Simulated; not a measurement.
In plane-wave PAW PBEsol, W in the bcc (W type) structure (Im-3m) relaxes to a = 3.155 Å.

Electronic character: metallic (no gap). Gap from PBEsol with spin–orbit coupling: none (metallic).

An equation-of-state fit gives a bulk modulus of 324 GPa. The relaxed-ion elastic constants in GPa are C11 = 548, C12 = 211, C44 = 150. The elastic constants imply a Debye temperature near 377 K.

Measured, for comparison: a (Å) 3.160 [static lattice; 0 K; as given in Daniel Mejia-Rodriguez, S. B. Trickey, Physical review. B. (2018), arXiv:1807.09216] against 3.155; B₀ (GPa) 312 [static lattice; 0 K; as given in Vázquez-Parga, Fernández-Martínez, Viñes, J. Chem. Theory Comput. (2023), doi:10.1021/acs.jctc.3c00612] against 324; C11 (GPa) 533 [0 K or low temperature; 0 K; as given in Rui Wang, Xiaoxiao Ma, Linfeng Zhang et al., Physical Review Materials (2022), arXiv:2209.12322] against 548. The calculation is for a static lattice.

The PBEsol relaxation kept the symmetry of its start. No spin polarisation was allowed. As this level gives no gap, shear constants depend on the k-mesh and smearing (Fermi–Dirac, 0.1 eV here). Spin–orbit coupling is left out wherever it is not named.

Potentials: the earlier of the program's two PAW sets. The files were generated under PBE; for other functionals the program regenerates the frozen cores, and for LDA and PBEsol the local potential too.
